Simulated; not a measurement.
In PBE (plane waves, PAW), LaC₂ in the MoSi2 or CaC2 type structure (I4/mmm) relaxes to a = 3.951 Å, c = 6.576 Å. Against the elements it lies at -0.16 eV/atom, with no fitted shifts.

Electronic character: metallic (no gap).

Measured, for comparison: ΔH_f (eV/atom) -0.28 [room temperature; 298 K; as given in Amanda Wang, Ryan Kingsbury, Matthew McDermott et al., Scientific Reports (2021), doi:10.1038/s41598-021-94550-5] against -0.16. The calculation is for a static lattice.

The workflow started from a Materials Project entry (that database holds measured and hypothetical structures alike); the Crystallography Open Database files this formula in space group No. 139, but the cells were not matched. Its standing as an ambient phase is unchecked. The cell was relaxed with PBE under the symmetry of its start; its stability against distortions is not shown here. The references are the lowest solids computed at this level, not always the standard phases. Spin–orbit coupling is left out wherever it is not named.

Potentials: the later of the program's two PAW sets.
